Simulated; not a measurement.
With DFT-r²SCAN with PAW potentials, Li2Se in the anti-fluorite structure (Fm-3m) relaxes to a = 5.985 Å. Li has 4 nearest neighbours from 2.59 Å (tetrahedral); Se has 8 nearest neighbours from 2.59 Å (cubic). Its formation energy from the elements is -1.43 eV/atom, with no fitted shifts.

It is gapped at this level: 3.48 eV (indirect). The valence maximum lies at Γ and the conduction minimum at X (3 equivalent valleys). HSE06 on the same cell gives 3.82 eV. Gap from r²SCAN with spin–orbit coupling: 3.35 eV. Electrons at the band edge weigh 0.31, 0.31, 0.60 mₑ (principal values).

The bulk modulus is 35.3 GPa. Bader charges are Li +0.88, Se -1.76 e.

Measured, for comparison: a (Å) 6.002 [temperature not stated; as given in Syrotyuk, Shved, Condensed Matter Physics (2015), arXiv:1510.06546] against 5.985; ΔH_f (eV/atom) -1.45 [room temperature; 298 K; as given in Yubo Zhang, Daniil A. Kitchaev, Julia Yang et al., npj Computational Materials (2018), doi:10.1038/s41524-018-0065-z] against -1.43. The calculation is for a static lattice.

Symmetry was held in the r²SCAN relaxation. The references are the lowest solids computed at this level, not always the standard phases. Spin–orbit coupling is left out wherever it is not named.

Potentials: the later of the program's two PAW sets.
